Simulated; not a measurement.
# SiPNH (doublet): correlated methods under varied settings at a displaced geometry (v1), part 2 of 2

Gaussian basis; the settings change from run to run. The steps go on from the part before.

## Step 6: MP2 on ROHF/STO-3G

The input, in.yaml:

```yaml
crystal:
  periodic: [false, false, false]
  atoms:
    - {symbol: P, position_ang: [-0.016955, -0.100698, 1.543593]}
    - {symbol: N, position_ang: [-0.017788, 0.038834, -0.097377]}
    - {symbol: Si, position_ang: [0.030176, 0.046011, -1.720591]}
    - {symbol: H, position_ang: [-0.072601, 1.272722, 1.861921]}
basis:
  gaussian: {orbitals: STO-3G}
magnetization: {spin_polarized: false, initial_magnetization: 1}
correlation: {method: mp2, electrons: valence}
accuracy: high
```

On the command line:

```bash
$ dft run in.yaml --threads 1 --pin off --events-out ev --progress --plain --max-ram 2393MiB
```

Standard output:

```text
Functional definition: HF
  name "HF"
  cite "Fock, Z. Phys. 61, 126 (1930) doi:10.1007/BF01340294"
  parent pbe
  exchange = exact_x
  correlation = 0
425 factors; integrals over basis functions are off by at most 8.2e-9 eV
mean field evaluation 1: about -18413.5850 eV, gradient 2.3e1 eV
mean field evaluation 2: about -18413.6409 eV, gradient 2.3e1 eV
mean field evaluation 4: about -18415.6455 eV, gradient 1.2e0 eV
mean field evaluation 8: about -18415.6971 eV, gradient 1.2e-3 eV
mean field evaluation 16: about -18413.2594 eV, gradient 2.7e0 eV
mean field -18415.69515510 eV, -676.7643143435 hartree, gradient 4.2e-8 eV, S^2 0.750000; 1 other end points of the search recorded, 0 dependent functions left out
mean field evaluation 32: about -18416.1654 eV, gradient 1.7e-2 eV
11 core orbitals not correlated: weight in the atoms' cores, before any rotation towards them, 1.000 or more for the frozen orbitals, at most 0.000 for the correlated occupied ones
reference -18415.69515510 eV, -676.7643143435 hartree; 8, 7 occupied and 5, 6 virtual orbitals, 425 factors
second order -4.57534457 eV of doubles, -0.03397227 eV of singles
Total energy: -18420.30447194 eV, -676.9337036130 hartree
```

It took 0.51 s on 1 thread of Arm Neoverse V1, shared host.

## Step 7: BCCD(T) on ROHF/cc-pVDZ

in.yaml, as its differences from that of step 6:

```diff
@@ -8,5 +8,5 @@
 basis:
-  gaussian: {orbitals: STO-3G}
+  gaussian: {orbitals: cc-pVDZ, fitting: {mean_field: def2-universal-jkfit}}
 magnetization: {spin_polarized: false, initial_magnetization: 1}
-correlation: {method: mp2, electrons: valence}
-accuracy: high
+correlation: {method: bccd_t, electrons: valence}
+scf: {lower_state_search: full}
```

The command is unchanged.

Standard output:

```text
Functional definition: HF
  name "HF"
  cite "Fock, Z. Phys. 61, 126 (1930) doi:10.1007/BF01340294"
  parent pbe
  exchange = exact_x
  correlation = 0
351 factors; integrals over basis functions are off by at most 3.9e-1 eV
mean field evaluation 1: about -18627.7572 eV, gradient 3.2e1 eV
mean field evaluation 2: about -18627.9533 eV, gradient 3.2e1 eV
mean field evaluation 4: about -18630.4953 eV, gradient 7.7e-1 eV
mean field evaluation 8: about -18630.5050 eV, gradient 1.7e-6 eV
mean field evaluation 16: about -18628.2789 eV, gradient 2.3e-1 eV
mean field evaluation 32: about -18542.6171 eV, gradient 5.6e1 eV
mean field evaluation 64: about -18630.5035 eV, gradient 2.8e-1 eV
mean field evaluation 96: about -18630.5042 eV, gradient 1.6e-1 eV
mean field evaluation 128: about -18628.2798 eV, gradient 9.0e-2 eV
mean field evaluation 160: about -18625.6731 eV, gradient 1.2e0 eV
mean field evaluation 192: about -18621.2740 eV, gradient 4.7e0 eV
mean field evaluation 224: about -18627.4967 eV, gradient 1.0e1 eV
mean field evaluation 256: about -18628.2795 eV, gradient 4.1e-4 eV
mean field -18630.50502855 eV, -684.6584315893 hartree, gradient 1.7e-6 eV, S^2 0.750000; 11 other end points of the search recorded, 0 dependent functions left out
determinant -18630.50502855 eV, -684.6584315893 hartree, with singles and doubles -18640.85463315 eV, -685.0387725431 hartree
determinant -18628.27951485 eV, -684.5766454693 hartree, with singles and doubles -18638.44265581 eV, -684.9501340107 hartree
determinant -18627.49948664 eV, -684.5479799613 hartree, with singles and doubles -18638.23105484 eV, -684.9423578188 hartree
determinant -18627.23062254 eV, -684.5380993880 hartree, with singles and doubles -18637.92729599 eV, -684.9311948867 hartree
11 core orbitals not correlated: weight in the atoms' cores, before any rotation towards them, 1.000 or more for the frozen orbitals, at most 0.000 for the correlated occupied ones
reference -18630.50502855 eV, -684.6584315893 hartree; 8, 7 occupied and 36, 37 virtual orbitals, 351 factors
second order -9.56868711 eV of doubles, -0.07568353 eV of singles
cycle   1  -10.28869768 eV  change    6.1e-2 eV  update   3.3e-2
cycle   2  -10.31505518 eV  change   -2.6e-2 eV  update   1.6e-2
cycle   3  -10.32162857 eV  change   -6.6e-3 eV  update   6.8e-3
cycle   4  -10.31349739 eV  change    8.1e-3 eV  update   4.0e-3
cycle   5  -10.31609248 eV  change   -2.6e-3 eV  update   2.7e-3
cycle   6  -10.31593312 eV  change    1.6e-4 eV  update   1.2e-3
cycle   7  -10.31606402 eV  change   -1.3e-4 eV  update   5.0e-4
cycle   8  -10.31597155 eV  change    9.2e-5 eV  update   2.4e-4
cycle   9  -10.31601327 eV  change   -4.2e-5 eV  update   9.2e-5
cycle  10  -10.31600636 eV  change    6.9e-6 eV  update   4.4e-5
cycle  11  -10.31601937 eV  change   -1.3e-5 eV  update   2.0e-5
cycle  12  -10.31602098 eV  change   -1.6e-6 eV  update   9.6e-6
perturbative correction -0.52301753 eV, -0.0192205399 hartree
Total energy: -18641.34406706 eV, -685.0567589076 hartree
```

Run time: 8 s. Hardware: 1 thread of Arm Neoverse V1, shared host.

From the report: correlation -10.8390 eV; largest double amplitude 0.07.

## Step 8: CISD/cc-pVDZ

in.yaml, as its differences from that of step 7:

```diff
@@ -8,5 +8,5 @@
 basis:
-  gaussian: {orbitals: cc-pVDZ, fitting: {mean_field: def2-universal-jkfit}}
+  gaussian: {orbitals: cc-pVDZ}
 magnetization: {spin_polarized: false, initial_magnetization: 1}
-correlation: {method: bccd_t, electrons: valence}
-scf: {lower_state_search: full}
+correlation: {active_space: {ras: {orbitals: [7, 1, 36], electrons: 15, max_holes: 2, max_particles: 2}, fixed_orbitals: true}}
+accuracy: high
```

Same command.

Standard output:

```text
Functional definition: HF
  name "HF"
  cite "Fock, Z. Phys. 61, 126 (1930) doi:10.1007/BF01340294"
  parent pbe
  exchange = exact_x
  correlation = 0
1160 factors; integrals over basis functions are off by at most 3.6e-9 eV
mean field evaluation 1: about -18627.7154 eV, gradient 3.2e1 eV
mean field evaluation 2: about -18627.7599 eV, gradient 3.2e1 eV
mean field evaluation 4: about -18630.4234 eV, gradient 3.3e0 eV
mean field evaluation 8: about -18630.5045 eV, gradient 3.7e-1 eV
mean field evaluation 16: about -18630.5066 eV, gradient 5.4e-7 eV
mean field evaluation 32: about -18628.2733 eV, gradient 6.6e-1 eV
mean field -18630.50664929 eV, -684.6584911506 hartree, gradient 2.3e-8 eV, S^2 0.750000; 2 other end points of the search recorded, 0 dependent functions left out
reference -18630.50664929 eV, -684.6584911506 hartree; 19, 18 occupied and 36, 37 virtual orbitals, 1160 factors
state -18639.56450744 eV, -684.9913612977 hartree
Total energy: -18639.56450744 eV, -684.9913612977 hartree
```

Wall time 12 s (1 thread of Arm Neoverse V1, shared host).

From the report: 164,852 determinants.

## Step 9: MRCISD+Q(relaxed)(1,2)/STO-3G

in.yaml, as its differences from that of step 8:

```diff
@@ -8,5 +8,4 @@
 basis:
-  gaussian: {orbitals: cc-pVDZ}
+  gaussian: {orbitals: STO-3G}
 magnetization: {spin_polarized: false, initial_magnetization: 1}
-correlation: {active_space: {ras: {orbitals: [7, 1, 36], electrons: 15, max_holes: 2, max_particles: 2}, fixed_orbitals: true}}
-accuracy: high
+correlation: {method: fic_mrcisd_q_relaxed, electrons: all, active_space: {window: {electrons: 1, orbitals: 2}}}
```

Same command.

Standard output:

```text
Functional definition: HF
  name "HF"
  cite "Fock, Z. Phys. 61, 126 (1930) doi:10.1007/BF01340294"
  parent pbe
  exchange = exact_x
  correlation = 0
269 factors; integrals over basis functions are off by at most 2.0e-5 eV
mean field evaluation 1: about -18413.5871 eV, gradient 2.3e1 eV
mean field evaluation 2: about -18413.6370 eV, gradient 2.3e1 eV
mean field evaluation 4: about -18415.6445 eV, gradient 1.2e0 eV
mean field evaluation 8: about -18415.6961 eV, gradient 1.2e-3 eV
mean field evaluation 16: about -18413.2565 eV, gradient 2.7e0 eV
mean field -18415.69504562 eV, -676.7643103201 hartree, gradient 7.8e-7 eV, S^2 0.750000; 1 other end points of the search recorded, 0 dependent functions left out
reference -18415.69504562 eV, -676.7643103201 hartree; 19, 18 occupied and 5, 6 virtual orbitals, 269 factors
state -18415.69504562 eV, -676.7643103201 hartree
contracted CI cycle   1: correlation 0.00000000 eV, 0.0000000000 hartree, residual 1.52e1 eV
contracted CI cycle   2: correlation -4.02293735 eV, -0.1478402207 hartree, residual 3.78e0 eV
contracted CI cycle   3: correlation -4.45219388 eV, -0.1636151072 hartree, residual 1.45e0 eV
contracted CI cycle   4: correlation -4.51236508 eV, -0.1658263582 hartree, residual 5.17e-1 eV
contracted CI cycle   5: correlation -4.52033586 eV, -0.1661192787 hartree, residual 1.73e-1 eV
contracted CI cycle   6: correlation -4.52108129 eV, -0.1661466730 hartree, residual 5.56e-2 eV
contracted CI cycle   7: correlation -4.52116941 eV, -0.1661499113 hartree, residual 2.28e-2 eV
contracted CI cycle   8: correlation -4.52118753 eV, -0.1661505772 hartree, residual 1.03e-2 eV
contracted CI cycle   9: correlation -4.52119024 eV, -0.1661506767 hartree, residual 3.62e-3 eV
contracted CI cycle  10: correlation -4.52119049 eV, -0.1661506858 hartree, residual 1.11e-3 eV
state -18415.69504562 eV, -676.7643103201 hartree; corrected -18420.82676537 eV, -676.9528975425 hartree
WARN: 1 active orbitals are nearly empty or full. The corrections depend on them more than the energy does, and are more stable in an active space without them
Total energy: -18420.82676537 eV, -676.9528975425 hartree
```

Run time: 0.57 s. Hardware: 1 thread of Arm Neoverse V1, shared host.

From the report: 2 determinants; active occupations 1.00, 0.00. The report marks this result as in doubt.

## Step 10: HF (UHF)/cc-pVDZ

The input, in.yaml:

```yaml
crystal:
  periodic: [false, false, false]
  atoms:
    - {symbol: P, position_ang: [-0.016955, -0.100698, 1.543593]}
    - {symbol: N, position_ang: [-0.017788, 0.038834, -0.097377]}
    - {symbol: Si, position_ang: [0.030176, 0.046011, -1.720591]}
    - {symbol: H, position_ang: [-0.072601, 1.272722, 1.861921]}
basis:
  gaussian: {orbitals: cc-pVDZ}
magnetization: {spin_polarized: true, initial_magnetization: 1}
hamiltonian: {xc: hf}
output: {forces: true, orbitals: {seedname: orbitals}}
```

Launched as before.

Standard output:

```text
Functional definition: HF
  name "HF"
  cite "Fock, Z. Phys. 61, 126 (1930) doi:10.1007/BF01340294"
  parent pbe
  exchange = exact_x
  correlation = 0
557 factors; integrals over basis functions are off by at most 1.3e-3 eV
mean field evaluation 1: about -18627.6836 eV, gradient 2.3e1 eV
mean field evaluation 2: about -18627.7280 eV, gradient 2.3e1 eV
mean field evaluation 4: about -18630.5511 eV, gradient 2.6e0 eV
mean field evaluation 8: about -18630.6894 eV, gradient 4.6e-1 eV
mean field evaluation 16: about -18630.7409 eV, gradient 3.6e-4 eV
mean field evaluation 32: about -18630.4153 eV, gradient 1.6e0 eV
mean field evaluation 64: about -18630.7370 eV, gradient 2.2e-1 eV
mean field evaluation 96: about -18630.6306 eV, gradient 4.6e-1 eV
mean field evaluation 128: about -18630.7188 eV, gradient 1.1e0 eV
mean field -18630.74086767 eV, -684.6670985170 hartree, gradient 2.2e-5 eV, S^2 0.926324; 3 other end points of the search recorded, 0 dependent functions left out
the calculation of the forces begins
reference -18630.74086767 eV, -684.6670985170 hartree; 19, 18 occupied and 36, 37 virtual orbitals, 557 factors
Total energy: -18630.74086767 eV, -684.6670985170 hartree
Atom 0 at    -0.016955    -0.100698     1.543593 Å, force    -0.010104    -0.382410     0.320285 eV/Å
Atom 1 at    -0.017788     0.038834    -0.097377 Å, force     0.109582     0.003986    -2.263564 eV/Å
Atom 2 at     0.030176     0.046011    -1.720591 Å, force    -0.079156    -0.030856     1.735237 eV/Å
Atom 3 at    -0.072601     1.272722     1.861921 Å, force    -0.020321     0.409280     0.208042 eV/Å
Dipole moment:     0.007812     0.100628    -0.203112 e Å
```

Wall time 2.4 s (1 thread of Arm Neoverse V1, shared host).

From the report: ⟨S²⟩ of the determinant 0.926 (pure doublet: 0.75).

## Step 11: The runs in one table

Where basis and cores are those of an earlier RCCSDT(Q)/cc-pVDZ run (-18641.4215 eV), and the records show the same count of frozen orbitals and kind of state, the miss against it is given; a blank cell means that this couldn't be shown. † marks a result that the program doubts.

```tsv
level	correlated	functions	energy (eV)	from RCCSDT(Q) (meV)	time
CCSD on ROHF/STO-3G †	valence	24	-18420.5202		0.33 s
MP2 on UHF/cc-pVDZ	valence	55	-18639.8948	1526.7	1.2 s
BCCD(T) on ROHF/6-31G	outside noble gas	37	-18633.7824		2.9 s
HF (UHF)/STO-3G		24	-18416.1620		1 s
MP2 on ROHF/STO-3G	valence	24	-18420.3045		0.51 s
BCCD(T) on ROHF/cc-pVDZ	valence	55	-18641.3441	77.4	8 s
CISD/cc-pVDZ	outside noble gas	55	-18639.5645	1857.0	12 s
MRCISD+Q(relaxed)(1,2)/STO-3G †	all	24	-18420.8268		0.57 s
HF (UHF)/cc-pVDZ		55	-18630.7409	10680.6	2.4 s
```

## Step 12: Summary of results

The summary covers parts 1 to 2.

| quantity | value |
| --- | --- |
| runs | 9 |
| quickest | CCSD on ROHF/STO-3G †, 0.33 s |
| slowest | CISD/cc-pVDZ, 12 s |

**Reading.** Total energies in different bases, with other cores or another treatment of relativity can't be set against each other. CISD/cc-pVDZ took 36 times as long as CCSD on ROHF/STO-3G †; the jobs differ in more than the method. Among the correlated runs with a miss given, it spans +77 to +1857 meV. Hartree-Fock, CASSCF and CASCI lack dynamic correlation by design.
